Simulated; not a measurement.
## How the band gap of GeS (Pnma, No. 62) moves with the method

The reference, 1.65 eV (measured, room temperature, not corrected to a static lattice, our sources range from 1.58 to 1.65; as tabulated in Setten et al. (2017), arXiv:1709.07349), includes thermal and zero-point effects that the levels below leave out. None of these levels includes spin–orbit coupling, whose effect on the gap of this solid is small beside the spread between the levels.

```json
[
 {"level (code)": "LDA", "value (eV)": "0.73 (indirect)", "cell (Å³/atom)": "18.96"},
 {"level (code)": "PBE", "value (eV)": "1.24 (direct)", "cell (Å³/atom)": "22.03"},
 {"level (code)": "PBEsol", "value (eV)": "0.84 (indirect)", "cell (Å³/atom)": "19.57"},
 {"level (code)": "PBE-D3(BJ)", "value (eV)": "1.23", "cell (Å³/atom)": "21.36"},
 {"level (code)": "PBE-D4", "value (eV)": "0.97", "cell (Å³/atom)": "19.98"},
 {"level (code)": "HSE06", "value (eV)": "1.71 (direct)", "cell (Å³/atom)": "21.75"},
 {"level (code)": "G0W0@PBEsol", "value (eV)": "1.59 (indirect)", "cell (Å³/atom)": "20.48"}
]
```

Computed values are for a static lattice. Spin–orbit coupling is included only where a level's name says +SOC; with heavier elements it mostly lowers gaps and can invert bands.  LDA, PBE, PBEsol, PBE-D3(BJ), PBE-D4, HSE06: the gap is read on the k mesh or supercell of the run alone and can be too large. PBE-D3(BJ), PBE-D4: an interatomic distance lies near a switch of the dispersion term, which can move the relaxed cell and with it the gap. G0W0@PBEsol: filled d or f shells below the valence bands can shift G0W0 gaps through exchange with them, which wasn't tested here. Values are at the level's own equilibrium cell; G0W0@PBEsol at the measured cell. Cutoffs and k meshes differ between the levels. The program's density-functional and Hartree–Fock values are scalar-relativistic unless marked +SOC, with PAW data made under PBE.

The program is a quantum-chemistry and plane-wave code.
